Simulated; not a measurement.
Ti (hcp (Mg type)): measured values beside static-lattice DFT from the program (plane waves, PAW), each functional on its own relaxed cell.

Basis and source of the measured values:
- V: static lattice; 0 K; as given in K. Lejaeghere, V. Van Speybroeck, G. Van Oost et al., Critical reviews in solid state and materials sciences (2013), arXiv:1204.2733
- B₀: static lattice; 0 K; zero-point energy and finite temperature contributions removed; as given in Vázquez-Parga, Fernández-Martínez, Viñes, J. Chem. Theory Comput. (2023), doi:10.1021/acs.jctc.3c00612
- C11, C12, C13, C33, C44: 0 K or low temperature; 4 K; as given in Alberto Ferrari, Malte Schröder, Yury Lysogorskiy et al., Modelling and Simulation in Materials Science and Engineering (2019), arXiv:1905.01197

```json
[
 {"quantity": "V (Å³/atom)", "measured": "17.50", "r²SCAN": "___", "r²SCAN+D4": "17.22"},
 {"quantity": "B₀ (GPa)", "measured": "108", "r²SCAN": "___", "r²SCAN+D4": "118"},
 {"quantity": "C11 (GPa)", "measured": "176", "r²SCAN": "___", "r²SCAN+D4": "179"},
 {"quantity": "C12 (GPa)", "measured": "87.0", "r²SCAN": "___", "r²SCAN+D4": "99.4"},
 {"quantity": "C13 (GPa)", "measured": "68.0", "r²SCAN": "___", "r²SCAN+D4": "76.8"},
 {"quantity": "C33 (GPa)", "measured": "191", "r²SCAN": "___", "r²SCAN+D4": "198"},
 {"quantity": "C44 (GPa)", "measured": "51.0", "r²SCAN": "___", "r²SCAN+D4": "48.1"}
]
```

Question: What belongs in the gaps?

Answer: 
- V (Å³/atom), r²SCAN: 17.31
- B₀ (GPa), r²SCAN: 117
- C11 (GPa), r²SCAN: 178
- C12 (GPa), r²SCAN: 98.3
- C13 (GPa), r²SCAN: 76.1
- C33 (GPa), r²SCAN: 197
- C44 (GPa), r²SCAN: 47.9

Errors where the measurement is reduced to the static lattice: V: r²SCAN -1.1 %, r²SCAN+D4 -1.6 %; B₀: r²SCAN 8.1 %, r²SCAN+D4 9.0 %.

Where the basis is not the static lattice, differences also hold thermal and zero-point effects, which the calculations leave out.

All cells were relaxed under the symmetry of their starts (and spin orders); stability against distortions was not tested throughout. Rows with no word on spin ran without spin polarisation.

Potentials: the later of the program's two PAW sets.

The program is a plane-wave DFT code.
